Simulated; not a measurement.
# CH (doublet): wB97X-V, wB97M-V over a scan of the distance C1–H2, cc-pVTZ

How well do these functionals follow the top wave-function level for CH (doublet) over a scan of the distance C1–H2?

The runs use an electronic-structure code, Gaussian basis; cc-pVTZ, all electrons in the functionals.

Plan: wB97X-V, wB97M-V, at 0.916 Å; 0.986 Å; 1.123 Å; 1.240 Å; 1.363 Å; 1.586 Å; 1.806 Å; 2.074 Å; 2.414 Å; 2.963 Å; 3.880 Å.

16 further runs of the same task are left out: 1 for a known fault of the program, 10 that didn't finish, 5 set aside as unsound or not needed.

## 1. What is computed

The geometry derives from a PBE0/def2-TZVP stationary point (not a proven minimum). One bond is set to the value named and the two fragments are kept rigid.

2 atoms, charge 0, spin multiplicity 2.

Atoms are counted from 1 here; the program's logs count them from 0.

Bond lengths: C1–H2 1.123 Å.

As a file:

```xyz
2

C     0.0000    0.0000    0.0000
H     0.0000    0.0000    1.1225
```

No dispersion term is added; wB97X-V, wB97M-V hold VV10 nonlocal correlation.

The geometry shown and the zero of energy belong to the point 1.123 Å. The yardstick, FCI, and other wave-function levels (R restricted, U unrestricted, valence and pair active spaces) come from earlier runs.

## 2. wB97X-V, 0.916 Å

File in.yaml:

```yaml
crystal:
  periodic: [false, false, false]
  atoms:
    - {symbol: C, position_ang: [0.000000, 0.000000, 0.000000]}
    - {symbol: H, position_ang: [0.000000, 0.000000, 0.916000]}
basis:
  gaussian: {orbitals: cc-pVTZ}
magnetization: {spin_polarized: true, initial_magnetization: 1}
hamiltonian: {xc: {name: wB97X-V}}
```

Run with:

```console
$ dft run in.yaml --threads 1 --pin off --events-out ev --progress --plain --max-ram 2393MiB
```

The log of the run:

```text
Functional definition: wB97X-V
  name "wB97X-V"
  cite "Mardirossian & Head-Gordon, Phys. Chem. Chem. Phys. 16, 9904 (2014) doi:10.1039/C3CP54374A"
  cite "Becke, J. Chem. Phys. 107, 8554 (1997) doi:10.1063/1.475007"
  cite "Vydrov & Van Voorhis, J. Chem. Phys. 133, 244103 (2010) doi:10.1063/1.3521275"
  parameter omega = 0.3/bohr
  parameter cx = 0.167
  parameter cx1 = 0.603
  parameter cx2 = 1.194
  parameter css0 = 0.556
  parameter css1 = -0.257
  parameter cos0 = 1.219
  parameter cos1 = -1.850
  parameter b = 6.0
  parameter c = 0.01
  exchange = spin_sum(e_x_unif_sr(omega)*poly(b97_u_x, 1 - cx, cx1, cx2)) + cx*exact_x_sr(omega) + exact_x_lr(omega)
  correlation = spin_sum(e_c_pw_same_spin*poly(b97_u_same, css0, css1))
      + integral(e_c_pw_opposite_spin*poly(b97_u_opposite, cos0, cos1)) + vv10(b, c)
224 factors; their error is unknown
60 factors; integrals over basis functions are off by at most 2.4e-5 eV
mean field evaluation 1: about -1045.8868 eV, gradient 7.0e0 eV
mean field evaluation 2: about -1046.1136 eV, gradient 2.1e0 eV
mean field evaluation 4: about -1046.1345 eV, gradient 6.0e-2 eV
mean field evaluation 8: about -1046.1318 eV, gradient 2.2e-3 eV
mean field evaluation 16: about -1046.1318 eV, gradient 6.8e-6 eV
mean field -1046.13176017 eV, -38.4446330926 hartree, gradient 6.8e-6 eV, S^2 0.752345; 1 other end points of the search recorded, 0 dependent functions left out
reference -1046.13175981 eV, -38.4446330794 hartree; 4, 3 occupied and 40, 41 virtual orbitals, 224 factors
Total energy: -1046.13175981 eV, -38.4446330794 hartree
```

It took 2.1 s on 1 thread of Arm Neoverse V1, shared host.

From the report: ⟨S²⟩ of the determinant 0.752 (pure doublet: 0.75).

## 3. wB97X-V, 0.986 Å

in.yaml: that of step 2 with these lines changed.

```diff
@@ -4,3 +4,3 @@
     - {symbol: C, position_ang: [0.000000, 0.000000, 0.000000]}
-    - {symbol: H, position_ang: [0.000000, 0.000000, 0.916000]}
+    - {symbol: H, position_ang: [0.000000, 0.000000, 0.986000]}
 basis:
```

Launched as before.

The log of the run, cut to the lines that bear on the results:

```text
Functional definition: wB97X-V
  name "wB97X-V"
  cite "Mardirossian & Head-Gordon, Phys. Chem. Chem. Phys. 16, 9904 (2014) doi:10.1039/C3CP54374A"
  cite "Becke, J. Chem. Phys. 107, 8554 (1997) doi:10.1063/1.475007"
  cite "Vydrov & Van Voorhis, J. Chem. Phys. 133, 244103 (2010) doi:10.1063/1.3521275"
[...]
      + integral(e_c_pw_opposite_spin*poly(b97_u_opposite, cos0, cos1)) + vv10(b, c)
224 factors; their error is unknown
60 factors; integrals over basis functions are off by at most 2.6e-5 eV
[...]
mean field -1046.71199462 eV, -38.4659563154 hartree, gradient 2.7e-6 eV, S^2 0.752416; 1 other end points of the search recorded, 0 dependent functions left out
reference -1046.71199421 eV, -38.4659563004 hartree; 4, 3 occupied and 40, 41 virtual orbitals, 224 factors
Total energy: -1046.71199421 eV, -38.4659563004 hartree
```

Run time: 2.1 s. Hardware: 1 thread of Arm Neoverse V1, shared host.

From the report: ⟨S²⟩ of the determinant 0.752 (pure doublet: 0.75).

## 4. wB97X-V, 1.123 Å

in.yaml: that of step 3 with these lines changed.

```diff
@@ -4,3 +4,3 @@
     - {symbol: C, position_ang: [0.000000, 0.000000, 0.000000]}
-    - {symbol: H, position_ang: [0.000000, 0.000000, 0.986000]}
+    - {symbol: H, position_ang: [0.000000, 0.000000, 1.122532]}
 basis:
```

Same command.

The log of the run, cut to the lines that bear on the results:

```text
Functional definition: wB97X-V
  name "wB97X-V"
  cite "Mardirossian & Head-Gordon, Phys. Chem. Chem. Phys. 16, 9904 (2014) doi:10.1039/C3CP54374A"
  cite "Becke, J. Chem. Phys. 107, 8554 (1997) doi:10.1063/1.475007"
  cite "Vydrov & Van Voorhis, J. Chem. Phys. 133, 244103 (2010) doi:10.1063/1.3521275"
[...]
      + integral(e_c_pw_opposite_spin*poly(b97_u_opposite, cos0, cos1)) + vv10(b, c)
224 factors; their error is unknown
60 factors; integrals over basis functions are off by at most 2.8e-5 eV
[...]
mean field -1047.06714980 eV, -38.4790080275 hartree, gradient 1.5e-5 eV, S^2 0.752609; 1 other end points of the search recorded, 0 dependent functions left out
reference -1047.06714931 eV, -38.4790080096 hartree; 4, 3 occupied and 40, 41 virtual orbitals, 224 factors
Total energy: -1047.06714931 eV, -38.4790080096 hartree
```

It took 2.2 s on 1 thread of Arm Neoverse V1, shared host.

From the report: ⟨S²⟩ of the determinant 0.753 (pure doublet: 0.75).

## 5. wB97X-V, 1.240 Å

in.yaml: that of step 4 with these lines changed.

```diff
@@ -4,3 +4,3 @@
     - {symbol: C, position_ang: [0.000000, 0.000000, 0.000000]}
-    - {symbol: H, position_ang: [0.000000, 0.000000, 1.122532]}
+    - {symbol: H, position_ang: [0.000000, 0.000000, 1.240000]}
 basis:
```

Launched as before.

The log of the run, cut to the lines that bear on the results:

```text
Functional definition: wB97X-V
  name "wB97X-V"
  cite "Mardirossian & Head-Gordon, Phys. Chem. Chem. Phys. 16, 9904 (2014) doi:10.1039/C3CP54374A"
  cite "Becke, J. Chem. Phys. 107, 8554 (1997) doi:10.1063/1.475007"
  cite "Vydrov & Van Voorhis, J. Chem. Phys. 133, 244103 (2010) doi:10.1063/1.3521275"
[...]
      + integral(e_c_pw_opposite_spin*poly(b97_u_opposite, cos0, cos1)) + vv10(b, c)
224 factors; their error is unknown
60 factors; integrals over basis functions are off by at most 2.9e-5 eV
[...]
mean field -1046.91572063 eV, -38.4734431080 hartree, gradient 1.1e-5 eV, S^2 0.752888; 1 other end points of the search recorded, 0 dependent functions left out
reference -1046.91572009 eV, -38.4734430883 hartree; 4, 3 occupied and 40, 41 virtual orbitals, 224 factors
Total energy: -1046.91572009 eV, -38.4734430883 hartree
```

It took 2.2 s on 1 thread of Arm Neoverse V1, shared host.

From the report: ⟨S²⟩ of the determinant 0.753 (pure doublet: 0.75).

From 1.123 Å: +3.5 kcal/mol.

## 6. wB97X-V, 1.363 Å

in.yaml: that of step 5 with these lines changed.

```diff
@@ -4,3 +4,3 @@
     - {symbol: C, position_ang: [0.000000, 0.000000, 0.000000]}
-    - {symbol: H, position_ang: [0.000000, 0.000000, 1.240000]}
+    - {symbol: H, position_ang: [0.000000, 0.000000, 1.363000]}
 basis:
```

The command is unchanged.

The log of the run, cut to the lines that bear on the results:

```text
Functional definition: wB97X-V
  name "wB97X-V"
  cite "Mardirossian & Head-Gordon, Phys. Chem. Chem. Phys. 16, 9904 (2014) doi:10.1039/C3CP54374A"
  cite "Becke, J. Chem. Phys. 107, 8554 (1997) doi:10.1063/1.475007"
  cite "Vydrov & Van Voorhis, J. Chem. Phys. 133, 244103 (2010) doi:10.1063/1.3521275"
[...]
      + integral(e_c_pw_opposite_spin*poly(b97_u_opposite, cos0, cos1)) + vv10(b, c)
224 factors; their error is unknown
60 factors; integrals over basis functions are off by at most 2.9e-5 eV
[...]
mean field -1046.54073213 eV, -38.4596625349 hartree, gradient 1.4e-5 eV, S^2 0.753455; 1 other end points of the search recorded, 0 dependent functions left out
reference -1046.54073155 eV, -38.4596625136 hartree; 4, 3 occupied and 40, 41 virtual orbitals, 224 factors
Total energy: -1046.54073155 eV, -38.4596625136 hartree
```

Run time: 2.2 s. Hardware: 1 thread of Arm Neoverse V1, shared host.

From the report: ⟨S²⟩ of the determinant 0.753 (pure doublet: 0.75).

From 1.123 Å: +12.1 kcal/mol.

## 7. wB97X-V, 1.586 Å

in.yaml: that of step 6 with these lines changed.

```diff
@@ -4,3 +4,3 @@
     - {symbol: C, position_ang: [0.000000, 0.000000, 0.000000]}
-    - {symbol: H, position_ang: [0.000000, 0.000000, 1.363000]}
+    - {symbol: H, position_ang: [0.000000, 0.000000, 1.586000]}
 basis:
```

The command is unchanged.

The log of the run, cut to the lines that bear on the results:

```text
Functional definition: wB97X-V
  name "wB97X-V"
  cite "Mardirossian & Head-Gordon, Phys. Chem. Chem. Phys. 16, 9904 (2014) doi:10.1039/C3CP54374A"
  cite "Becke, J. Chem. Phys. 107, 8554 (1997) doi:10.1063/1.475007"
  cite "Vydrov & Van Voorhis, J. Chem. Phys. 133, 244103 (2010) doi:10.1063/1.3521275"
[...]
      + integral(e_c_pw_opposite_spin*poly(b97_u_opposite, cos0, cos1)) + vv10(b, c)
224 factors; their error is unknown
60 factors; integrals over basis functions are off by at most 2.8e-5 eV
[...]
mean field -1045.65548012 eV, -38.4271301237 hartree, gradient 1.5e-5 eV, S^2 0.757657; 1 other end points of the search recorded, 0 dependent functions left out
reference -1045.65547949 eV, -38.4271301005 hartree; 4, 3 occupied and 40, 41 virtual orbitals, 224 factors
Total energy: -1045.65547949 eV, -38.4271301005 hartree
```

Run time: 2.6 s. Hardware: 1 thread of Arm Neoverse V1, shared host.

From the report: ⟨S²⟩ of the determinant 0.758 (pure doublet: 0.75).

From 1.123 Å: +32.6 kcal/mol.

## 8. wB97X-V, 1.806 Å

in.yaml: that of step 7 with these lines changed.

```diff
@@ -4,3 +4,3 @@
     - {symbol: C, position_ang: [0.000000, 0.000000, 0.000000]}
-    - {symbol: H, position_ang: [0.000000, 0.000000, 1.586000]}
+    - {symbol: H, position_ang: [0.000000, 0.000000, 1.806000]}
 basis:
```

Same command.

The log of the run, cut to the lines that bear on the results:

```text
Functional definition: wB97X-V
  name "wB97X-V"
  cite "Mardirossian & Head-Gordon, Phys. Chem. Chem. Phys. 16, 9904 (2014) doi:10.1039/C3CP54374A"
  cite "Becke, J. Chem. Phys. 107, 8554 (1997) doi:10.1063/1.475007"
  cite "Vydrov & Van Voorhis, J. Chem. Phys. 133, 244103 (2010) doi:10.1063/1.3521275"
[...]
      + integral(e_c_pw_opposite_spin*poly(b97_u_opposite, cos0, cos1)) + vv10(b, c)
224 factors; their error is unknown
60 factors; integrals over basis functions are off by at most 2.8e-5 eV
[...]
mean field -1044.77458700 eV, -38.3947578987 hartree, gradient 3.0e-5 eV, S^2 0.818831; 3 other end points of the search recorded, 0 dependent functions left out
reference -1044.77458649 eV, -38.3947578798 hartree; 4, 3 occupied and 40, 41 virtual orbitals, 224 factors
Total energy: -1044.77458649 eV, -38.3947578798 hartree
```

Wall time 2.8 s (1 thread of Arm Neoverse V1, shared host).

From the report: ⟨S²⟩ of the determinant 0.819 (pure doublet: 0.75).

From 1.123 Å: +52.9 kcal/mol.

## 9. wB97X-V, 2.074 Å

in.yaml: that of step 8 with these lines changed.

```diff
@@ -4,3 +4,3 @@
     - {symbol: C, position_ang: [0.000000, 0.000000, 0.000000]}
-    - {symbol: H, position_ang: [0.000000, 0.000000, 1.806000]}
+    - {symbol: H, position_ang: [0.000000, 0.000000, 2.074000]}
 basis:
```

The command is unchanged.

The log of the run, cut to the lines that bear on the results:

```text
Functional definition: wB97X-V
  name "wB97X-V"
  cite "Mardirossian & Head-Gordon, Phys. Chem. Chem. Phys. 16, 9904 (2014) doi:10.1039/C3CP54374A"
  cite "Becke, J. Chem. Phys. 107, 8554 (1997) doi:10.1063/1.475007"
  cite "Vydrov & Van Voorhis, J. Chem. Phys. 133, 244103 (2010) doi:10.1063/1.3521275"
[...]
      + integral(e_c_pw_opposite_spin*poly(b97_u_opposite, cos0, cos1)) + vv10(b, c)
224 factors; their error is unknown
60 factors; integrals over basis functions are off by at most 2.8e-5 eV
[...]
mean field -1044.03822624 eV, -38.3676971398 hartree, gradient 8.5e-6 eV, S^2 1.248567; 1 other end points of the search recorded, 0 dependent functions left out
reference -1044.03822652 eV, -38.3676971502 hartree; 4, 3 occupied and 40, 41 virtual orbitals, 224 factors
Total energy: -1044.03822652 eV, -38.3676971502 hartree
```

It took 2.4 s on 1 thread of Arm Neoverse V1, shared host.

From the report: ⟨S²⟩ of the determinant 1.249 (pure doublet: 0.75).

From 1.123 Å: +69.8 kcal/mol.

## 10. wB97X-V, 2.414 Å

in.yaml: that of step 9 with these lines changed.

```diff
@@ -4,3 +4,3 @@
     - {symbol: C, position_ang: [0.000000, 0.000000, 0.000000]}
-    - {symbol: H, position_ang: [0.000000, 0.000000, 2.074000]}
+    - {symbol: H, position_ang: [0.000000, 0.000000, 2.414000]}
 basis:
```

Same command.

The log of the run, cut to the lines that bear on the results:

```text
Functional definition: wB97X-V
  name "wB97X-V"
  cite "Mardirossian & Head-Gordon, Phys. Chem. Chem. Phys. 16, 9904 (2014) doi:10.1039/C3CP54374A"
  cite "Becke, J. Chem. Phys. 107, 8554 (1997) doi:10.1063/1.475007"
  cite "Vydrov & Van Voorhis, J. Chem. Phys. 133, 244103 (2010) doi:10.1063/1.3521275"
[...]
      + integral(e_c_pw_opposite_spin*poly(b97_u_opposite, cos0, cos1)) + vv10(b, c)
224 factors; their error is unknown
60 factors; integrals over basis functions are off by at most 3.4e-5 eV
[...]
mean field -1043.65536480 eV, -38.3536272415 hartree, gradient 8.0e-7 eV, S^2 1.567064; 8 other end points of the search recorded, 0 dependent functions left out
reference -1043.65536562 eV, -38.3536272716 hartree; 4, 3 occupied and 40, 41 virtual orbitals, 224 factors
Total energy: -1043.65536562 eV, -38.3536272716 hartree
```

Wall time 6 s (1 thread of Arm Neoverse V1, shared host).

From the report: ⟨S²⟩ of the determinant 1.567 (pure doublet: 0.75). The determinant is far from a pure spin state, so its energy mixes those of several spin states (harmless only where they are near-degenerate, as at dissociation).

From 1.123 Å: +78.7 kcal/mol.

## 11. wB97X-V, 2.963 Å

in.yaml: that of step 10 with these lines changed.

```diff
@@ -4,3 +4,3 @@
     - {symbol: C, position_ang: [0.000000, 0.000000, 0.000000]}
-    - {symbol: H, position_ang: [0.000000, 0.000000, 2.414000]}
+    - {symbol: H, position_ang: [0.000000, 0.000000, 2.963000]}
 basis:
```

Launched as before.

The log of the run, cut to the lines that bear on the results:

```text
Functional definition: wB97X-V
  name "wB97X-V"
  cite "Mardirossian & Head-Gordon, Phys. Chem. Chem. Phys. 16, 9904 (2014) doi:10.1039/C3CP54374A"
  cite "Becke, J. Chem. Phys. 107, 8554 (1997) doi:10.1063/1.475007"
  cite "Vydrov & Van Voorhis, J. Chem. Phys. 133, 244103 (2010) doi:10.1063/1.3521275"
[...]
      + integral(e_c_pw_opposite_spin*poly(b97_u_opposite, cos0, cos1)) + vv10(b, c)
224 factors; their error is unknown
60 factors; integrals over basis functions are off by at most 3.9e-5 eV
[...]
mean field -1043.48903184 eV, -38.3475146180 hartree, gradient 3.5e-6 eV, S^2 1.717474; 8 other end points of the search recorded, 0 dependent functions left out
reference -1043.48903302 eV, -38.3475146611 hartree; 4, 3 occupied and 40, 41 virtual orbitals, 224 factors
Total energy: -1043.48903302 eV, -38.3475146611 hartree
```

Run time: 9.5 s. Hardware: 1 thread of Arm Neoverse V1, shared host.

From the report: ⟨S²⟩ of the determinant 1.717 (pure doublet: 0.75). The determinant is far from a pure spin state, so its energy mixes those of several spin states (harmless only where they are near-degenerate, as at dissociation).

From 1.123 Å: +82.5 kcal/mol.

## 12. wB97X-V, 3.880 Å

in.yaml: that of step 11 with these lines changed.

```diff
@@ -4,3 +4,3 @@
     - {symbol: C, position_ang: [0.000000, 0.000000, 0.000000]}
-    - {symbol: H, position_ang: [0.000000, 0.000000, 2.963000]}
+    - {symbol: H, position_ang: [0.000000, 0.000000, 3.880000]}
 basis:
```

The command is unchanged.

The log of the run, cut to the lines that bear on the results:

```text
Functional definition: wB97X-V
  name "wB97X-V"
  cite "Mardirossian & Head-Gordon, Phys. Chem. Chem. Phys. 16, 9904 (2014) doi:10.1039/C3CP54374A"
  cite "Becke, J. Chem. Phys. 107, 8554 (1997) doi:10.1063/1.475007"
  cite "Vydrov & Van Voorhis, J. Chem. Phys. 133, 244103 (2010) doi:10.1063/1.3521275"
[...]
      + integral(e_c_pw_opposite_spin*poly(b97_u_opposite, cos0, cos1)) + vv10(b, c)
224 factors; their error is unknown
60 factors; integrals over basis functions are off by at most 3.7e-5 eV
[...]
mean field -1043.45196191 eV, -38.3461523229 hartree, gradient 1.3e-6 eV, S^2 1.751037; 5 other end points of the search recorded, 0 dependent functions left out
reference -1043.45196742 eV, -38.3461525254 hartree; 4, 3 occupied and 40, 41 virtual orbitals, 224 factors
Total energy: -1043.45196742 eV, -38.3461525254 hartree
```

It took 6 s on 1 thread of Arm Neoverse V1, shared host.

From the report: ⟨S²⟩ of the determinant 1.751 (pure doublet: 0.75). The determinant is far from a pure spin state, so its energy mixes those of several spin states (harmless only where they are near-degenerate, as at dissociation).

From 1.123 Å: +83.4 kcal/mol.

## 13. wB97M-V, 0.916 Å

File in.yaml:

```yaml
crystal:
  periodic: [false, false, false]
  atoms:
    - {symbol: C, position_ang: [0.000000, 0.000000, 0.000000]}
    - {symbol: H, position_ang: [0.000000, 0.000000, 0.916000]}
basis:
  gaussian: {orbitals: cc-pVTZ}
magnetization: {spin_polarized: true, initial_magnetization: 1}
hamiltonian: {xc: {name: wB97M-V}}
output: {orbitals: {seedname: orbitals}}
```

Same command.

The log of the run, cut to the lines that bear on the results:

```text
Functional definition: wB97M-V
  name "wB97M-V"
  cite "Mardirossian & Head-Gordon, J. Chem. Phys. 144, 214110 (2016) doi:10.1063/1.4952647"
  cite "Becke, J. Chem. Phys. 107, 8554 (1997) doi:10.1063/1.475007"
  cite "Vydrov & Van Voorhis, J. Chem. Phys. 133, 244103 (2010) doi:10.1063/1.3521275"
  # Of w^i u^j: cxij and so on, Table III.
[...]
  gx(w, u) = 1 - cx + cx01*u + cx10*w
  gss(w, u) = css00 + css04*u^4 + css10*w + css20*w^2 + css43*w^4*u^3
  gos(w, u) = cos00 + cos10*w + (cos20 + cos21*u)*w^2 + (cos60 + cos61*u)*w^6
[...]
      + integral(e_c_pw_mod_opposite_spin*gos(b97_w_opposite, b97_u_opposite)) + vv10(b, c)
224 factors; their error is unknown
60 factors; integrals over basis functions are off by at most 2.4e-5 eV
[...]
mean field -1046.01529222 eV, -38.4403529746 hartree, gradient 3.4e-5 eV, S^2 0.751635; 1 other end points of the search recorded, 0 dependent functions left out
reference -1046.01531534 eV, -38.4403538241 hartree; 4, 3 occupied and 40, 41 virtual orbitals, 224 factors
Total energy: -1046.01531534 eV, -38.4403538241 hartree
```

It took 2.2 s on 1 thread of Arm Neoverse V1, shared host.

From the report: ⟨S²⟩ of the determinant 0.752 (pure doublet: 0.75).

## 14. wB97M-V, 0.986 Å

in.yaml: that of step 13 with these lines changed.

```diff
@@ -4,3 +4,3 @@
     - {symbol: C, position_ang: [0.000000, 0.000000, 0.000000]}
-    - {symbol: H, position_ang: [0.000000, 0.000000, 0.916000]}
+    - {symbol: H, position_ang: [0.000000, 0.000000, 0.986000]}
 basis:
```

The command is unchanged.

The log of the run, cut to the lines that bear on the results:

```text
Functional definition: wB97M-V
  name "wB97M-V"
  cite "Mardirossian & Head-Gordon, J. Chem. Phys. 144, 214110 (2016) doi:10.1063/1.4952647"
  cite "Becke, J. Chem. Phys. 107, 8554 (1997) doi:10.1063/1.475007"
  cite "Vydrov & Van Voorhis, J. Chem. Phys. 133, 244103 (2010) doi:10.1063/1.3521275"
  # Of w^i u^j: cxij and so on, Table III.
[...]
  gx(w, u) = 1 - cx + cx01*u + cx10*w
  gss(w, u) = css00 + css04*u^4 + css10*w + css20*w^2 + css43*w^4*u^3
  gos(w, u) = cos00 + cos10*w + (cos20 + cos21*u)*w^2 + (cos60 + cos61*u)*w^6
[...]
      + integral(e_c_pw_mod_opposite_spin*gos(b97_w_opposite, b97_u_opposite)) + vv10(b, c)
224 factors; their error is unknown
60 factors; integrals over basis functions are off by at most 2.6e-5 eV
[...]
mean field -1046.57627174 eV, -38.4609685917 hartree, gradient 2.9e-5 eV, S^2 0.751697; 1 other end points of the search recorded, 0 dependent functions left out
reference -1046.57629534 eV, -38.4609694589 hartree; 4, 3 occupied and 40, 41 virtual orbitals, 224 factors
Total energy: -1046.57629534 eV, -38.4609694589 hartree
```

It took 2.1 s on 1 thread of Arm Neoverse V1, shared host.

From the report: ⟨S²⟩ of the determinant 0.752 (pure doublet: 0.75).

## 15. wB97M-V, 1.123 Å

File in.yaml:

```yaml
crystal:
  periodic: [false, false, false]
  atoms:
    - {symbol: C, position_ang: [0.000000, 0.000000, 0.000000]}
    - {symbol: H, position_ang: [0.000000, 0.000000, 1.122532]}
basis:
  gaussian: {orbitals: cc-pVTZ}
magnetization: {spin_polarized: true, initial_magnetization: 1}
hamiltonian: {xc: {name: wB97M-V}}
output: {forces: true, orbitals: {seedname: orbitals}}
```

Same command.

The log of the run, cut to the lines that bear on the results:

```text
Functional definition: wB97M-V
  name "wB97M-V"
  cite "Mardirossian & Head-Gordon, J. Chem. Phys. 144, 214110 (2016) doi:10.1063/1.4952647"
  cite "Becke, J. Chem. Phys. 107, 8554 (1997) doi:10.1063/1.475007"
  cite "Vydrov & Van Voorhis, J. Chem. Phys. 133, 244103 (2010) doi:10.1063/1.3521275"
  # Of w^i u^j: cxij and so on, Table III.
[...]
  gx(w, u) = 1 - cx + cx01*u + cx10*w
  gss(w, u) = css00 + css04*u^4 + css10*w + css20*w^2 + css43*w^4*u^3
  gos(w, u) = cos00 + cos10*w + (cos20 + cos21*u)*w^2 + (cos60 + cos61*u)*w^6
[...]
      + integral(e_c_pw_mod_opposite_spin*gos(b97_w_opposite, b97_u_opposite)) + vv10(b, c)
224 factors; their error is unknown
60 factors; integrals over basis functions are off by at most 2.8e-5 eV
[...]
mean field -1046.90800569 eV, -38.4731595894 hartree, gradient 3.2e-5 eV, S^2 0.751936; 1 other end points of the search recorded, 0 dependent functions left out
[...]
reference -1046.90803005 eV, -38.4731604844 hartree; 4, 3 occupied and 40, 41 virtual orbitals, 224 factors
Total energy: -1046.90803005 eV, -38.4731604844 hartree
Atom 0 at     0.000000     0.000000     0.000000 Å, force     0.000000    -0.000000     0.051862 eV/Å
Atom 1 at     0.000000     0.000000     1.122532 Å, force     0.000000     0.000000    -0.051862 eV/Å
Dipole moment:     0.000000    -0.000000     0.307668 e Å
```

It took 2.2 s on 1 thread of Arm Neoverse V1, shared host.

From the report: ⟨S²⟩ of the determinant 0.752 (pure doublet: 0.75).

[end of part 1 of 2]
